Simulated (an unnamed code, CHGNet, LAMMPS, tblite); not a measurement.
## Zinc-blende HgS (metastable phase), lattice parameter a

Reference value: 5.841 Å (measured, 295 K, no zero-point or thermal correction; as tabulated in Cardona et al. (2009), arXiv:0908.2634).

| level (code) | value (Å) | difference (%) |
|---|---|---|
| Stillinger–Weber CdTeZnSeHgS0.sw (LAMMPS) | 5.858 | +0.29 |
| IPEA1-xTB (tblite) | 5.850 | +0.15 |
| CHGNet 0.3.0 | 6.000 | +2.72 |
| LDA (unnamed code) | 5.812 | -0.50 |
| PBE (unnamed code) | 5.991 | +2.57 |
| PBE-D4 (unnamed code) | 5.915 | +1.27 |
| B3LYP (VWN-RPA form) (unnamed code) | 6.039 | +3.39 |

Leaving aside Stillinger–Weber CdTeZnSeHgS0.sw (doubt noted below), IPEA1-xTB (doubt noted below): The reference is not for a static lattice or low temperature, so close values are not ranked against it. Off by more than 1.25 %, or 1.75 % on the side where a correction would as a rule narrow the miss (bounds picked here): B3LYP (VWN-RPA form) (+3.39 %), CHGNet 0.3.0 (+2.72 %), PBE (+2.57 %), PBE-D4 (+1.27 %).

The reference isn't brought to a static lattice, while the calculations are for one, so the differences are not the levels' errors alone. A static lattice is as a rule a little smaller than the measured one.  Density-functional levels without +SOC have no spin–orbit coupling. Stillinger–Weber CdTeZnSeHgS0.sw: the potential file covers more elements than this solid holds. IPEA1-xTB: this parameter set was refitted to ionisation energies, not structures. IPEA1-xTB: the run uses a supercell at the zone centre in place of a k mesh, and its relaxation stopped at the starting lattice of 5.850 Å with a pressure of 0.1 GPa left, so the value is the starting one, near the level's minimum but not fully relaxed to it. B3LYP (VWN-RPA form): the cell is over a tenth larger in volume than the measured one, in the same zinc-blende structure. Cutoffs and k meshes differ between the levels. The unnamed code's density-functional and Hartree–Fock values are scalar-relativistic unless marked +SOC, with PAW data made under PBE.

Empirical potentials (Stillinger–Weber CdTeZnSeHgS0.sw) are fitted to chosen data: where that held the value shown, agreement is built in, and what lay outside the fit can be far off. Machine-learned potentials (CHGNet 0.3.0) are trained on DFT data: a solid inside that data is no test of them.

Differences are worked out from the printed values.

The unnamed code is a quantum-chemistry and plane-wave program.
